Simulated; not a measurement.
**AlBH (quartet): inputs that go wrong at distance B1–Al2 = 2.698 Å**

2 inputs are run for AlBH (quartet) as typed; the log has to tell whether the result can be used and what must change.

The runs use an electronic-structure code, Gaussian basis; the settings change from run to run.

16 further runs of the same task are left out: 1 for a known fault of the program, 10 that didn't finish, 5 set aside as unsound or not needed.

### 1 What is computed

The geometry derives from a PBE0/def2-TZVP stationary point (not a proven minimum). One bond is set to the value named and the two fragments are kept rigid.

3 atoms, charge 0, spin multiplicity 4.

Atoms are counted from 1 here; the program's logs count them from 0.

Bond lengths: Al2–H3 1.577 Å.

### 2 Input 1

in.yaml

```yaml
crystal:
  periodic: [false, false, false]
  atoms:
    - {symbol: B, position_ang: [0.000000, 0.000000, 2.324333]}
    - {symbol: Al, position_ang: [0.000000, 0.000000, -0.373667]}
    - {symbol: H, position_ang: [0.000000, 0.000000, -1.950667]}
basis:
  gaussian: {orbitals: def2-mTZVP, point_charges: [{charge: 0.50, position_ang: [4.590, -0.850, -0.820]}]}
magnetization: {spin_polarized: false, initial_magnetization: 3}
correlation: {method: fic_mrcisd_q, electrons: outside_noble_gas, active_space: {window: {electrons: 5, orbitals: 5}, states: [{multiplicity: 4, irrep: E1u, weights: [1]}]}}
```

Started as:

```console
dft run in.yaml --threads 1 --pin off --events-out ev --progress --plain --max-ram 2393MiB
```

Standard output:

```text
Functional definition: HF
  name "HF"
  cite "Fock, Z. Phys. 61, 126 (1930) doi:10.1007/BF01340294"
  parent pbe
  exchange = exact_x
  correlation = 0
the irreps are read with x along [0.000, 0.000, 1.000], y along [0.983, -0.182, 0.000] and z along [0.182, 0.983, -0.000] of the geometry given
686 factors; integrals over basis functions are off by at most 2.0e-7 eV
mean field evaluation 1: about -7262.8484 eV, gradient 6.0e0 eV
mean field evaluation 2: about -7262.8736 eV, gradient 6.0e0 eV
mean field evaluation 4: about -7263.6139 eV, gradient 1.6e0 eV
mean field evaluation 8: about -7263.7096 eV, gradient 6.9e-1 eV
mean field evaluation 16: about -7264.0965 eV, gradient 2.6e-1 eV
mean field evaluation 32: about -7263.8878 eV, gradient 1.2e0 eV
mean field evaluation 64: about -7263.2547 eV, gradient 3.9e0 eV
mean field evaluation 96: about -7263.4123 eV, gradient 1.4e-1 eV
mean field evaluation 128: about -7264.0844 eV, gradient 1.1e-1 eV
mean field evaluation 160: about -7263.6073 eV, gradient 1.1e0 eV
mean field evaluation 192: about -7263.4543 eV, gradient 3.7e0 eV
mean field evaluation 224: about -7264.0559 eV, gradient 2.4e-1 eV
mean field evaluation 256: about -7263.6847 eV, gradient 1.6e-2 eV
mean field evaluation 288: about -7264.0718 eV, gradient 6.9e-1 eV
mean field evaluation 320: about -7263.6095 eV, gradient 3.0e-6 eV
mean field -7264.09821941 eV, -266.9506857807 hartree, gradient 5.0e-6 eV, S^2 3.750000; 23 other end points of the search recorded, 0 dependent functions left out
reference -7264.09821941 eV, -266.9506857807 hartree; 11, 8 occupied and 33, 36 virtual orbitals, 686 factors
Error: the irrep E1u is not accepted for these orbitals, which take A', A'', or 1 to 2
```

Wall time 3.8 s (1 thread of Arm Neoverse N1, shared host).

Diagnosis: The run stopped with an error. The symmetry label isn't in the molecule's group. Fix: name an irrep that the log lists.

### 3 Input 2

in.yaml

```yaml
crystal:
  periodic: [false, false, false]
  atoms:
    - {symbol: B, position_ang: [0.000000, 0.000000, 2.324333]}
    - {symbol: Al, position_ang: [0.000000, 0.000000, -0.373667]}
    - {symbol: H, position_ang: [0.000000, 0.000000, -1.950667]}
basis:
  gaussian: {orbitals: 6-31G}
magnetization: {spin_polarized: false, initial_magnetization: 3}
correlation: {method: ccsd_t, frozen_orbitals: {B: 20}}
output: {forces: true}
```

Launched as before.

Standard output:

```text
Functional definition: HF
  name "HF"
  cite "Fock, Z. Phys. 61, 126 (1930) doi:10.1007/BF01340294"
  parent pbe
  exchange = exact_x
  correlation = 0
Error: "frozen_orbitals" has no count for Al
```

Wall time 0.06 s (1 thread of Arm Neoverse N1, shared host).

What is wrong: The run was refused. The frozen-orbital counts are incomplete or too large. Cure: leave frozen_orbitals out, or give each element a count that its core has.

### 4 Summary

```
input                     level                ended                                                  cause    time
    1  MRCISD+Q(5,5)/def2-mTZVP  stopped by an error       the symmetry label isn't in the molecule's group   3.8 s
    2     CCSD(T) on ROHF/6-31G              refused  the frozen-orbital counts are incomplete or too large  0.06 s
```

1 stopped by an error, 1 refused.
